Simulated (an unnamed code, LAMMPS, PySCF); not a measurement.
**Ladder of methods for the bulk modulus of zinc-blende InP**

Reference value: 72 GPa (measured, 0 K value with the zero-point phonon effect removed; as tabulated in Mejia-Rodriguez and Trickey (2018), arXiv:1807.09216).

```json
[
 {"level (code)": "Vashishta InP.vashishta (LAMMPS)", "value (GPa)": "72.3", "cell (Å³/atom)": "25.26", "error (%)": "+0.4"},
 {"level (code)": "LDA (unnamed code)", "value (GPa)": "71.2", "cell (Å³/atom)": "24.73", "error (%)": "-1.1"},
 {"level (code)": "PBE (unnamed code)", "value (GPa)": "59.5", "cell (Å³/atom)": "26.45", "error (%)": "-17.4"},
 {"level (code)": "r²SCAN+SOC (unnamed code)", "value (GPa)": "68.4", "cell (Å³/atom)": "25.74", "error (%)": "-5.0"},
 {"level (code)": "r²SCANh (unnamed code)", "value (GPa)": "71.1", "cell (Å³/atom)": "25.57", "error (%)": "-1.3"},
 {"level (code)": "Hartree–Fock (unnamed code)", "value (GPa)": "75.1", "cell (Å³/atom)": "26.72", "error (%)": "+4.3"},
 {"level (code)": "MP2 (PySCF)", "value (GPa)": "69.8 ± 2", "cell (Å³/atom)": "26.55", "error (%)": "-3.1"}
]
```

Once the reference is moved by up to 5.0 % (a margin picked here for doubts on the reference and the settings) and values within 1.7 % count as equal, the nearest can be Vashishta InP.vashishta (+0.4 %), LDA (-1.1 %), r²SCANh (-1.3 %), MP2 (-3.1 %), Hartree–Fock (+4.3 %) or r²SCAN+SOC (-5.0 %). Farthest off among them: PBE (-17.4 %). Within 10 %: Vashishta InP.vashishta, LDA, r²SCAN+SOC, r²SCANh, Hartree–Fock, MP2.

A ± on a computed value is a rough bar: the spread of its extrapolation, a floor set from checks against published values, or a statistical error. Each level is taken at its own relaxed cell. Cutoffs and k meshes differ between the levels. MP2 here leaves indium's 4d shell out of the correlation, and its bar doesn't cover what that moves, in the cell or the bulk modulus. The unnamed code's density-functional and Hartree–Fock values are scalar-relativistic unless marked +SOC, with PAW data made under PBE.

Empirical potentials (Vashishta InP.vashishta) are fitted to chosen data: where that held the value shown, agreement is built in, and what lay outside the fit can be far off.

Differences are worked out from the printed values.

The unnamed code is a program for electronic structure.
